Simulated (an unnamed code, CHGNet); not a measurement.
## Zinc-blende GaP: properties by level of theory

Reference values: lattice constant a 5.439 Å (measured, static lattice: zero-point anharmonic expansion removed; as tabulated in Mejia-Rodriguez and Trickey (2018), arXiv:1807.09216); elastic constant C11 140 GPa (measured, temperature not stated, no zero-point or thermal correction; as tabulated in Råsander and Moram (2015), arXiv:1505.02379); elastic constant C44 70 GPa (measured, temperature not stated, no zero-point or thermal correction; as tabulated in Råsander and Moram (2015), arXiv:1505.02379).

```tsv
level (code)	lattice constant a (Å)	elastic constant C11 (GPa)	elastic constant C44 (GPa)	polycrystal shear modulus (GPa)
CHGNet 0.3.0 (CHGNet)	[?]	99.6	23.4	16.7
CHGNet-r²SCAN (CHGNet)	[?]	79.2	20.3	17.2
PBE (unnamed code)	5.506	125	64.5	51.3
PBEsol (unnamed code)	5.438	135	67.4	[?]
```

**Question.** Fill in the missing entries.

**Answer.** 
- CHGNet 0.3.0 (CHGNet), lattice constant a (Å): 5.502
- CHGNet-r²SCAN (CHGNet), lattice constant a (Å): 5.458
- PBEsol (unnamed code), polycrystal shear modulus (GPa): 53.1

Differences from the reference values (errors of the level alone only where the reference is corrected to a static lattice):

```json
[
 {"level": "CHGNet 0.3.0", "lattice constant a (%)": "+1.16", "elastic constant C11 (%)": "-29", "elastic constant C44 (%)": "-67"},
 {"level": "CHGNet-r²SCAN", "lattice constant a (%)": "+0.35", "elastic constant C11 (%)": "-43", "elastic constant C44 (%)": "-71"},
 {"level": "PBE", "lattice constant a (%)": "+1.23", "elastic constant C11 (%)": "-10.7", "elastic constant C44 (%)": "-7.9"},
 {"level": "PBEsol", "lattice constant a (%)": "-0.02", "elastic constant C11 (%)": "-3.6", "elastic constant C44 (%)": "-3.7"}
]
```

Nearest: lattice constant a, PBEsol; elastic constant C11, not ranked (reference at room or unstated temperature); elastic constant C44, not ranked (reference at room or unstated temperature).

Machine-learned potentials (CHGNet 0.3.0, CHGNet-r²SCAN) are trained on DFT data, which may include these solids.

The unnamed code's density-functional and Hartree–Fock values are scalar-relativistic unless marked +SOC, with PAW data made under PBE.

Differences are worked out from the printed values.

Computed values are for the static lattice.
